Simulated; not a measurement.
1T (CdI2-type) ZrS₂, treated with r²SCAN-D4 (PAW).

Run with plane-wave cutoff 500 eV, 12×12×6 k mesh (along the axes of the cell as run), gaussian smearing 0.02 eV, scalar-relativistic PAW data made under PBE.

Cell (relaxed at this level):

```cif
data_S2Zr
_chemical_formula_sum 'Zr1 S2'
_space_group_name_H-M_alt 'P 1'
_space_group_IT_number 1
_cell_length_a 3.68044
_cell_length_b 3.68044
_cell_length_c 5.93242
_cell_angle_alpha 90.000
_cell_angle_beta 90.000
_cell_angle_gamma 120.000
loop_
_space_group_symop_operation_xyz
  'x, y, z'
loop_
_atom_site_label
_atom_site_type_symbol
_atom_site_fract_x
_atom_site_fract_y
_atom_site_fract_z
_atom_site_occupancy
Zr1 Zr 0.00000 0.00000 0.00000 1
S1 S 0.33333 0.66667 0.24243 1
S2 S 0.66667 0.33333 0.75757 1
```

Task: What does this level give for the band gap?

Result: 
band gap: 1.26 eV (on the SCF k mesh)

Measured, for comparison: band gap 1.7 eV (temperature not stated, not corrected to a static lattice, fundamental, indirect, our sources range from 1.68 to 1.78; as tabulated in Rybak et al. (2022), arXiv:2210.12074).

Spin–orbit coupling is not included.

Computing time: very roughly 50 core-seconds.
